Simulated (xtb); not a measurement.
xtb input (GFN2-xTB):

```bash
xtb mol.xyz --gfn 2 --ohess tight --chrg 0 --uhf 0
```
mol.xyz:
```
10

C      1.00947956    -0.29500808    -0.00991830
C     -0.16650482     0.61311308     0.03555815
N     -1.47932236     0.00528410     0.02848991
H      1.95326356     0.26177996    -0.01104660
H      0.99759250    -0.96531112     0.85363817
H      1.01831849    -0.95104103    -0.86022316
H     -0.12410649     1.28456237    -0.86797385
H     -0.10791902     1.32243441     0.85432857
H     -1.52711341    -0.60183142     0.80782261
H     -1.53079494    -0.61905657    -0.84093583
```

Output:

```
-----------------------------------------------------------
     |                   =====================                   |
     |                           x T B                           |
     |                   =====================                   |
     |                         S. Grimme                         |
     |          Mulliken Center for Theoretical Chemistry        |
     |                    University of Bonn                     |
      -----------------------------------------------------------

   xtb is free software: you can redistribute it and/or modify it under
   the terms of the GNU Lesser General Public License as published by
   the Free Software Foundation, either version 3 of the License, or
   (at your option) any later version.

   xtb is distributed in the hope that it will be useful,
   but WITHOUT ANY WARRANTY; without even the implied warranty of
   MERCHANTABILITY or FITNESS FOR A PARTICULAR PURPOSE.  See the
   GNU Lesser General Public License for more details.

   Cite this work as:
   * C. Bannwarth, E. Caldeweyher, S. Ehlert, A. Hansen, P. Pracht,
     J. Seibert, S. Spicher, S. Grimme, WIREs Comput. Mol. Sci., 2020, 11,
     e01493. DOI: 10.1002/wcms.1493

   for GFN2-xTB:
   * C. Bannwarth, S. Ehlert and S. Grimme., J. Chem. Theory Comput., 2019,
     15, 1652-1671. DOI: 10.1021/acs.jctc.8b01176
   for GFN1-xTB:
   * S. Grimme, C. Bannwarth, P. Shushkov, J. Chem. Theory Comput., 2017,
     13, 1989-2009. DOI: 10.1021/acs.jctc.7b00118
   for GFN0-xTB:
   * P. Pracht, E. Caldeweyher, S. Ehlert, S. Grimme, ChemRxiv, 2019, preprint.
     DOI: 10.26434/chemrxiv.8326202.v1
   for GFN-FF:
   * S. Spicher and S. Grimme, Angew. Chem. Int. Ed., 2020, 59, 15665-15673.
     DOI: 10.1002/anie.202004239

   for ALPB and GBSA implicit solvation:
   * S. Ehlert, M. Stahn, S. Spicher, S. Grimme, J. Chem. Theory Comput.,
     2021, 17, 4250-4261. DOI: 10.1021/acs.jctc.1c00471

   for ddCOSMO and CPCM-X implicit solvation:
   * M. Stahn, S. Ehlert, S. Grimme, J. Phys. Chem. A,
     2023, XX, XXXX-XXXX. DOI: 10.1021/acs.jpca.3c04382

   for DFT-D4:
   * E. Caldeweyher, C. Bannwarth and S. Grimme, J. Chem. Phys., 2017,
     147, 034112. DOI: 10.1063/1.4993215
   * E. Caldeweyher, S. Ehlert, A. Hansen, H. Neugebauer, S. Spicher,
     C. Bannwarth and S. Grimme, J. Chem. Phys., 2019, 150, 154122.
     DOI: 10.1063/1.5090222
   * E. Caldeweyher, J.-M. Mewes, S. Ehlert and S. Grimme, Phys. Chem. Chem. Phys.
     2020, 22, 8499-8512. DOI: 10.1039/D0CP00502A

   for sTDA-xTB:
   * S. Grimme and C. Bannwarth, J. Chem. Phys., 2016, 145, 054103.
     DOI: 10.1063/1.4959605

   in the mass-spec context:
   * V. Asgeirsson, C. Bauer and S. Grimme, Chem. Sci., 2017, 8, 4879.
[...]
     2   6 C        3   7 N                                       1.4519034
Molecule has the following symmetry elements: (sigma)
It seems to be the Cs point group
     1   6 C        4   1 H                                       1.0868928
     1   6 C        5   1 H                                       1.0891549
     1   6 C        6   1 H                                       1.0890866
     2   6 C        7   1 H                                       1.0936096
     2   6 C        8   1 H                                       1.0936246
     3   7 N        9   1 H                                       1.0151938
     3   7 N       10   1 H                                       1.0151165 (min)

 * 4 distinct bonds (by element types)

   Z      Z             #   av. dist./Å        max./Å        min./Å
   1 H    6 C           5     1.0904737     1.0936246     1.0868928
   6 C    6 C           1     1.5316884     1.5316884     1.5316884
   1 H    7 N           2     1.0151551     1.0151938     1.0151165
   6 C    7 N           1     1.4519034     1.4519034     1.4519034

           -------------------------------------------------
          |               Frequency Printout                |
           -------------------------------------------------
 projected vibrational frequencies (cm⁻¹)
eigval :       -0.00    -0.00    -0.00     0.00     0.00     0.00
eigval :      223.76   313.60   397.78   817.34   936.35   948.71
eigval :      980.49  1077.07  1150.73  1229.58  1321.25  1324.63
eigval :     1407.01  1485.79  1500.30  1502.70  1577.25  2956.44
eigval :     2966.83  3017.71  3022.16  3040.43  3379.58  3408.50
 reduced masses (amu)
   1:  9.59   2: 10.20   3:  9.43   4:  8.85   5:  8.43   6: 10.38   7:  1.57   8:  2.46
   9:  8.09  10:  1.86  11:  8.67  12:  3.04  13:  1.81  14:  9.52  15:  7.89  16:  4.51
  17:  2.99  18:  3.66  19:  3.09  20:  1.86  21:  1.53  22:  1.62  23:  2.03  24:  1.96
  25:  1.47  26:  1.96  27:  1.54  28:  1.66  29:  1.50  30:  2.08
 IR intensities (km·mol⁻¹)
   1:  0.42   2:  1.33   3:  1.12   4:  0.56   5:  1.86   6:  0.03   7:  3.25   8: 46.50
   9:  4.82  10:  7.51  11: 18.77  12:136.76  13:  0.01  14: 64.49  15: 19.04  16:  2.21
  17:  2.00  18: 22.84  19:  3.22  20:  0.11  21:  2.66  22:  0.68  23: 27.04  24: 38.65
  25: 39.90  26: 59.94  27: 41.72  28: 34.27  29: 13.23  30: 12.95
 Raman intensities (Ä⁴*amu⁻¹)
   1:  0.00   2:  0.00   3:  0.00   4:  0.00   5:  0.00   6:  0.00   7:  0.00   8:  0.00
   9:  0.00  10:  0.00  11:  0.00  12:  0.00  13:  0.00  14:  0.00  15:  0.00  16:  0.00
  17:  0.00  18:  0.00  19:  0.00  20:  0.00  21:  0.00  22:  0.00  23:  0.00  24:  0.00
  25:  0.00  26:  0.00  27:  0.00  28:  0.00  29:  0.00  30:  0.00
 output can be read by thermo (or use thermo option).
 writing <g98.out> molden fake output.
 recommended (thermochemical) frequency scaling factor: 1.0
           -------------------------------------------------
          |             Thermodynamic Functions             |
           -------------------------------------------------

cs  symmetry found (for desy threshold:  0.10E+00) used in thermo

          ...................................................
          :                      SETUP                      :
          :.................................................:
          :  # frequencies                          24      :
          :  # imaginary freq.                       0      :
          :  linear?                             false      :
          :  only rotor calc.                    false      :
          :  symmetry                               cs      :
          :  rotational number                       1      :
          :  scaling factor                  1.0000000      :
          :  rotor cutoff                   50.0000000 cm⁻¹ :
          :  imag. cutoff                  -20.0000000 cm⁻¹ :
          :.................................................:

    mode    ω/cm⁻¹     T·S(HO)/kcal·mol⁻¹    T·S(FR)/kcal·mol⁻¹   T·S(vib)
   ------------------------------------------------------------------------
       1    223.76    -0.57497 ( 99.75%)    -0.61213 (  0.25%)    -0.57506
   ------------------------------------------------------------------------
Note: The following floating-point exceptions are signalling: IEEE_DENORMAL
normal termination of xtb

   temp. (K)  partition function   enthalpy   heat capacity  entropy
                                   cal/mol     cal/K/mol   cal/K/mol   J/K/mol
 298.15  VIB   2.44                  974.737      8.225      5.041
         ROT  0.183E+05              888.752      2.981     22.489
         INT  0.447E+05             1863.489     11.206     27.530
         TR   0.293E+27             1481.254      4.968     37.326
         TOT                        3344.7431    16.1745    64.8562   271.3581

       T/K    H(0)-H(T)+PV         H(T)/Eh          T*S/Eh         G(T)/Eh
   ------------------------------------------------------------------------
    298.15    0.533019E-02    0.964250E-01    0.308153E-01    0.656097E-01
   ------------------------------------------------------------------------

         :::::::::::::::::::::::::::::::::::::::::::::::::::::
         ::                  THERMODYNAMIC                  ::
         :::::::::::::::::::::::::::::::::::::::::::::::::::::
         :: total free energy         -10.689250694714 Eh   ::
         ::.................................................::
         :: total energy              -10.754860396116 Eh   ::
         :: zero point energy           0.091094765364 Eh   ::
         :: G(RRHO) w/o ZPVE           -0.025485063961 Eh   ::
         :: G(RRHO) contrib.            0.065609701403 Eh   ::
         :::::::::::::::::::::::::::::::::::::::::::::::::::::

optimized geometry written to: xtbopt.xyz

           -------------------------------------------------
          | TOTAL ENERGY              -10.754860396116 Eh   |
          | TOTAL ENTHALPY            -10.658435443419 Eh   |
          | TOTAL FREE ENERGY         -10.689250694714 Eh   |
          | GRADIENT NORM               0.000211580407 Eh/α |
          | HOMO-LUMO GAP              11.593303792446 eV   |
           -------------------------------------------------

------------------------------------------------------------------------
------------------------------------------------------------------------
 total:
 SCF:
 ANC optimizer:
 analytical hessian:
```
